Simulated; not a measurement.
# BH (triplet): wB97M-V, B2PLYP over vertical spin and charge gaps, def2-QZVPP

Aim: run BH (triplet) with these functionals over vertical spin and charge gaps, and hold them against the top wave-function level at the same points.

Method: def2-QZVPP, all electrons in the functionals, frozen cores in the correlation of double hybrids and RPA; program: unnamed code, Gaussian basis.

Plan: wB97M-V, B2PLYP, at charge 0, triplet; charge 0, singlet; charge 0, quintet; charge 1, doublet; charge 1, quartet.

5 further runs of the same task are left out: 1 that didn't finish, 4 set aside as unsound or not needed.

**1. The geometry**

The geometry is a PBE0/def2-TZVP stationary point (not a proven minimum).

2 atoms, charge 0, spin multiplicity 3.

Atoms are counted from 1 here; the program's logs count them from 0.

Bond lengths: B1–H2 1.194 Å.

Geometry (Å):

```xyz
2
charge 0, multiplicity 3
B     0.0000    0.0000    0.0000
H     0.0000    0.0000    1.1940
```

No dispersion term is added; wB97M-V holds VV10 nonlocal correlation.

The geometry shown and the zero of energy belong to the point charge 0, triplet. The yardstick, UCCSD(T), and other wave-function levels (R restricted, U unrestricted, valence and pair active spaces) come from earlier runs.

**2. wB97M-V, charge 0, triplet**

File in.yaml:

```yaml
crystal:
  periodic: [false, false, false]
  atoms:
    - {symbol: B, position_ang: [0.000000, 0.000000, 0.000000]}
    - {symbol: H, position_ang: [0.000000, 0.000000, 1.194000]}
basis:
  gaussian: {orbitals: "def2-QZVPP.json"}
magnetization: {spin_polarized: true, initial_magnetization: 2}
hamiltonian: {xc: {name: wB97M-V}}
output: {orbitals: {seedname: orbitals}}
```

The run is started by

```
$ dft run in.yaml --threads 1 --pin off --events-out ev --progress --plain --max-ram 2393MiB
```

The log of the run:

```text
Functional definition: wB97M-V
  name "wB97M-V"
  cite "Mardirossian & Head-Gordon, J. Chem. Phys. 144, 214110 (2016) doi:10.1063/1.4952647"
  cite "Becke, J. Chem. Phys. 107, 8554 (1997) doi:10.1063/1.475007"
  cite "Vydrov & Van Voorhis, J. Chem. Phys. 133, 244103 (2010) doi:10.1063/1.3521275"
  # Of w^i u^j: cxij and so on, Table III.
  parameter omega = 0.3/bohr
  parameter cx = 0.15
  parameter cx01 = 1.007
  parameter cx10 = 0.259
  parameter css00 = 0.443
  parameter css04 = -1.437
  parameter css10 = -4.535
  parameter css20 = -3.390
  parameter css43 = 4.278
  parameter cos00 = 1.000
  parameter cos10 = 1.358
  parameter cos20 = 2.924
  parameter cos21 = -8.812
  parameter cos60 = -1.390
  parameter cos61 = 9.142
  parameter b = 6.0
  parameter c = 0.01
  gx(w, u) = 1 - cx + cx01*u + cx10*w
  gss(w, u) = css00 + css04*u^4 + css10*w + css20*w^2 + css43*w^4*u^3
  gos(w, u) = cos00 + cos10*w + (cos20 + cos21*u)*w^2 + (cos60 + cos61*u)*w^6
  exchange = spin_sum(e_x_unif_sr(omega)*gx(b97_w, b97_u_x)) + cx*exact_x_sr(omega) + exact_x_lr(omega)
  correlation = spin_sum(e_c_pw_mod_same_spin*gss(b97_w, b97_u_same))
      + integral(e_c_pw_mod_opposite_spin*gos(b97_w_opposite, b97_u_opposite)) + vv10(b, c)
259 factors; their error is unknown
88 factors; integrals over basis functions are off by at most 2.4e-5 eV
mean field evaluation 1: about -686.2502 eV, gradient 5.9e0 eV
mean field evaluation 2: about -686.5356 eV, gradient 1.6e0 eV
mean field evaluation 4: about -686.6035 eV, gradient 2.5e-1 eV
mean field evaluation 8: about -686.6052 eV, gradient 1.8e-3 eV
mean field -686.60523979 eV, -25.2322771645 hartree, gradient 1.9e-5 eV, S^2 2.000602; 0 other end points of the search recorded, 0 dependent functions left out
reference -686.60527850 eV, -25.2322785870 hartree; 4, 2 occupied and 83, 85 virtual orbitals, 259 factors
Total energy: -686.60527850 eV, -25.2322785870 hartree
```

It took 1.9 s on 1 thread of Arm Neoverse V1, shared host.

From the report: ⟨S²⟩ of the determinant 2.001 (pure triplet: 2.00).

**3. wB97M-V, charge 0, singlet**

Changes to in.yaml since step 2:

```diff
@@ -7,3 +7,3 @@
   gaussian: {orbitals: "def2-QZVPP.json"}
-magnetization: {spin_polarized: true, initial_magnetization: 2}
+magnetization: {spin_polarized: true, initial_magnetization: 0}
 hamiltonian: {xc: {name: wB97M-V}}
```

The command is unchanged.

The log of the run:

```text
Functional definition: wB97M-V
  name "wB97M-V"
  cite "Mardirossian & Head-Gordon, J. Chem. Phys. 144, 214110 (2016) doi:10.1063/1.4952647"
  cite "Becke, J. Chem. Phys. 107, 8554 (1997) doi:10.1063/1.475007"
  cite "Vydrov & Van Voorhis, J. Chem. Phys. 133, 244103 (2010) doi:10.1063/1.3521275"
  # Of w^i u^j: cxij and so on, Table III.
  parameter omega = 0.3/bohr
  parameter cx = 0.15
  parameter cx01 = 1.007
  parameter cx10 = 0.259
  parameter css00 = 0.443
  parameter css04 = -1.437
  parameter css10 = -4.535
  parameter css20 = -3.390
  parameter css43 = 4.278
  parameter cos00 = 1.000
  parameter cos10 = 1.358
  parameter cos20 = 2.924
  parameter cos21 = -8.812
  parameter cos60 = -1.390
  parameter cos61 = 9.142
  parameter b = 6.0
  parameter c = 0.01
  gx(w, u) = 1 - cx + cx01*u + cx10*w
  gss(w, u) = css00 + css04*u^4 + css10*w + css20*w^2 + css43*w^4*u^3
  gos(w, u) = cos00 + cos10*w + (cos20 + cos21*u)*w^2 + (cos60 + cos61*u)*w^6
  exchange = spin_sum(e_x_unif_sr(omega)*gx(b97_w, b97_u_x)) + cx*exact_x_sr(omega) + exact_x_lr(omega)
  correlation = spin_sum(e_c_pw_mod_same_spin*gss(b97_w, b97_u_same))
      + integral(e_c_pw_mod_opposite_spin*gos(b97_w_opposite, b97_u_opposite)) + vv10(b, c)
259 factors; their error is unknown
88 factors; integrals over basis functions are off by at most 2.4e-5 eV
mean field evaluation 1: about -687.7497 eV, gradient 4.9e0 eV
mean field evaluation 2: about -687.9250 eV, gradient 8.8e-1 eV
mean field evaluation 4: about -687.9364 eV, gradient 4.9e-2 eV
mean field evaluation 8: about -687.9345 eV, gradient 2.1e-3 eV
mean field evaluation 16: about -687.1066 eV, gradient 4.2e0 eV
mean field -687.93452491 eV, -25.2811274915 hartree, gradient 4.6e-5 eV, S^2 0.000000; 1 other end points of the search recorded, 0 dependent functions left out
reference -687.93456445 eV, -25.2811289448 hartree; 3, 3 occupied and 84, 84 virtual orbitals, 259 factors
Total energy: -687.93456445 eV, -25.2811289448 hartree
```

Run time: 4 s. Hardware: 1 thread of Arm Neoverse V1, shared host.

From the report: ⟨S²⟩ of the determinant 0.000 (pure singlet: 0.00).

From charge 0, triplet: -1.329 eV.

**4. wB97M-V, charge 0, quintet**

Changes to in.yaml since step 3:

```diff
@@ -7,3 +7,3 @@
   gaussian: {orbitals: "def2-QZVPP.json"}
-magnetization: {spin_polarized: true, initial_magnetization: 0}
+magnetization: {spin_polarized: true, initial_magnetization: 4}
 hamiltonian: {xc: {name: wB97M-V}}
```

The command is unchanged.

The log of the run:

```text
Functional definition: wB97M-V
  name "wB97M-V"
  cite "Mardirossian & Head-Gordon, J. Chem. Phys. 144, 214110 (2016) doi:10.1063/1.4952647"
  cite "Becke, J. Chem. Phys. 107, 8554 (1997) doi:10.1063/1.475007"
  cite "Vydrov & Van Voorhis, J. Chem. Phys. 133, 244103 (2010) doi:10.1063/1.3521275"
  # Of w^i u^j: cxij and so on, Table III.
  parameter omega = 0.3/bohr
  parameter cx = 0.15
  parameter cx01 = 1.007
  parameter cx10 = 0.259
  parameter css00 = 0.443
  parameter css04 = -1.437
  parameter css10 = -4.535
  parameter css20 = -3.390
  parameter css43 = 4.278
  parameter cos00 = 1.000
  parameter cos10 = 1.358
  parameter cos20 = 2.924
  parameter cos21 = -8.812
  parameter cos60 = -1.390
  parameter cos61 = 9.142
  parameter b = 6.0
  parameter c = 0.01
  gx(w, u) = 1 - cx + cx01*u + cx10*w
  gss(w, u) = css00 + css04*u^4 + css10*w + css20*w^2 + css43*w^4*u^3
  gos(w, u) = cos00 + cos10*w + (cos20 + cos21*u)*w^2 + (cos60 + cos61*u)*w^6
  exchange = spin_sum(e_x_unif_sr(omega)*gx(b97_w, b97_u_x)) + cx*exact_x_sr(omega) + exact_x_lr(omega)
  correlation = spin_sum(e_c_pw_mod_same_spin*gss(b97_w, b97_u_same))
      + integral(e_c_pw_mod_opposite_spin*gos(b97_w_opposite, b97_u_opposite)) + vv10(b, c)
259 factors; their error is unknown
88 factors; integrals over basis functions are off by at most 2.4e-5 eV
mean field evaluation 1: about -679.5095 eV, gradient 6.7e0 eV
mean field evaluation 2: about -679.8244 eV, gradient 1.5e0 eV
mean field evaluation 4: about -679.8454 eV, gradient 9.7e-2 eV
mean field evaluation 8: about -679.8482 eV, gradient 3.9e-3 eV
mean field -679.84824165 eV, -24.9839620628 hartree, gradient 1.3e-5 eV, S^2 6.000006; 0 other end points of the search recorded, 0 dependent functions left out
reference -679.84827858 eV, -24.9839634200 hartree; 5, 1 occupied and 82, 86 virtual orbitals, 259 factors
Total energy: -679.84827858 eV, -24.9839634200 hartree
```

Wall time 1.9 s (1 thread of Arm Neoverse V1, shared host).

From the report: ⟨S²⟩ of the determinant 6.000 (pure quintet: 6.00).

From charge 0, triplet: +6.757 eV.

**5. wB97M-V, charge 1, doublet**

Changes to in.yaml since step 4:

```diff
@@ -7,3 +7,4 @@
   gaussian: {orbitals: "def2-QZVPP.json"}
-magnetization: {spin_polarized: true, initial_magnetization: 4}
+total_charge: 1
+magnetization: {spin_polarized: true, initial_magnetization: 1}
 hamiltonian: {xc: {name: wB97M-V}}
```

The command is unchanged.

The log of the run:

```text
Functional definition: wB97M-V
  name "wB97M-V"
  cite "Mardirossian & Head-Gordon, J. Chem. Phys. 144, 214110 (2016) doi:10.1063/1.4952647"
  cite "Becke, J. Chem. Phys. 107, 8554 (1997) doi:10.1063/1.475007"
  cite "Vydrov & Van Voorhis, J. Chem. Phys. 133, 244103 (2010) doi:10.1063/1.3521275"
  # Of w^i u^j: cxij and so on, Table III.
  parameter omega = 0.3/bohr
  parameter cx = 0.15
  parameter cx01 = 1.007
  parameter cx10 = 0.259
  parameter css00 = 0.443
  parameter css04 = -1.437
  parameter css10 = -4.535
  parameter css20 = -3.390
  parameter css43 = 4.278
  parameter cos00 = 1.000
  parameter cos10 = 1.358
  parameter cos20 = 2.924
  parameter cos21 = -8.812
  parameter cos60 = -1.390
  parameter cos61 = 9.142
  parameter b = 6.0
  parameter c = 0.01
  gx(w, u) = 1 - cx + cx01*u + cx10*w
  gss(w, u) = css00 + css04*u^4 + css10*w + css20*w^2 + css43*w^4*u^3
  gos(w, u) = cos00 + cos10*w + (cos20 + cos21*u)*w^2 + (cos60 + cos61*u)*w^6
  exchange = spin_sum(e_x_unif_sr(omega)*gx(b97_w, b97_u_x)) + cx*exact_x_sr(omega) + exact_x_lr(omega)
  correlation = spin_sum(e_c_pw_mod_same_spin*gss(b97_w, b97_u_same))
      + integral(e_c_pw_mod_opposite_spin*gos(b97_w_opposite, b97_u_opposite)) + vv10(b, c)
259 factors; their error is unknown
88 factors; integrals over basis functions are off by at most 2.4e-5 eV
mean field evaluation 1: about -677.9239 eV, gradient 6.7e0 eV
mean field evaluation 2: about -678.1920 eV, gradient 1.3e0 eV
mean field evaluation 4: about -678.2197 eV, gradient 1.7e-1 eV
mean field evaluation 8: about -678.2189 eV, gradient 9.6e-3 eV
mean field -678.21889689 eV, -24.9240847474 hartree, gradient 6.6e-5 eV, S^2 0.750942; 0 other end points of the search recorded, 0 dependent functions left out
reference -678.21892892 eV, -24.9240859244 hartree; 3, 2 occupied and 84, 85 virtual orbitals, 259 factors
Total energy: -678.21892892 eV, -24.9240859244 hartree
```

It took 1.8 s on 1 thread of Arm Neoverse V1, shared host.

From the report: ⟨S²⟩ of the determinant 0.751 (pure doublet: 0.75).

From charge 0, triplet: +8.386 eV.

**6. wB97M-V, charge 1, quartet**

Changes to in.yaml since step 5:

```diff
@@ -8,3 +8,3 @@
 total_charge: 1
-magnetization: {spin_polarized: true, initial_magnetization: 1}
+magnetization: {spin_polarized: true, initial_magnetization: 3}
 hamiltonian: {xc: {name: wB97M-V}}
```

Same command.

The log of the run:

```text
Functional definition: wB97M-V
  name "wB97M-V"
  cite "Mardirossian & Head-Gordon, J. Chem. Phys. 144, 214110 (2016) doi:10.1063/1.4952647"
  cite "Becke, J. Chem. Phys. 107, 8554 (1997) doi:10.1063/1.475007"
  cite "Vydrov & Van Voorhis, J. Chem. Phys. 133, 244103 (2010) doi:10.1063/1.3521275"
  # Of w^i u^j: cxij and so on, Table III.
  parameter omega = 0.3/bohr
  parameter cx = 0.15
  parameter cx01 = 1.007
  parameter cx10 = 0.259
  parameter css00 = 0.443
  parameter css04 = -1.437
  parameter css10 = -4.535
  parameter css20 = -3.390
  parameter css43 = 4.278
  parameter cos00 = 1.000
  parameter cos10 = 1.358
  parameter cos20 = 2.924
  parameter cos21 = -8.812
  parameter cos60 = -1.390
  parameter cos61 = 9.142
  parameter b = 6.0
  parameter c = 0.01
  gx(w, u) = 1 - cx + cx01*u + cx10*w
  gss(w, u) = css00 + css04*u^4 + css10*w + css20*w^2 + css43*w^4*u^3
  gos(w, u) = cos00 + cos10*w + (cos20 + cos21*u)*w^2 + (cos60 + cos61*u)*w^6
  exchange = spin_sum(e_x_unif_sr(omega)*gx(b97_w, b97_u_x)) + cx*exact_x_sr(omega) + exact_x_lr(omega)
  correlation = spin_sum(e_c_pw_mod_same_spin*gss(b97_w, b97_u_same))
      + integral(e_c_pw_mod_opposite_spin*gos(b97_w_opposite, b97_u_opposite)) + vv10(b, c)
259 factors; their error is unknown
88 factors; integrals over basis functions are off by at most 2.4e-5 eV
mean field evaluation 1: about -670.5746 eV, gradient 5.6e0 eV
mean field evaluation 2: about -670.7485 eV, gradient 9.1e-1 eV
mean field evaluation 4: about -670.7551 eV, gradient 4.6e-2 eV
mean field evaluation 8: about -670.7547 eV, gradient 2.0e-3 eV
mean field -670.75467373 eV, -24.6497796058 hartree, gradient 5.5e-5 eV, S^2 3.750007; 0 other end points of the search recorded, 0 dependent functions left out
reference -670.75470913 eV, -24.6497809065 hartree; 4, 1 occupied and 83, 86 virtual orbitals, 259 factors
Total energy: -670.75470913 eV, -24.6497809065 hartree
```

It took 1.7 s on 1 thread of Arm Neoverse V1, shared host.

From the report: ⟨S²⟩ of the determinant 3.750 (pure quartet: 3.75).

From charge 0, triplet: +15.851 eV.

(Continued in part 2 of 2.)
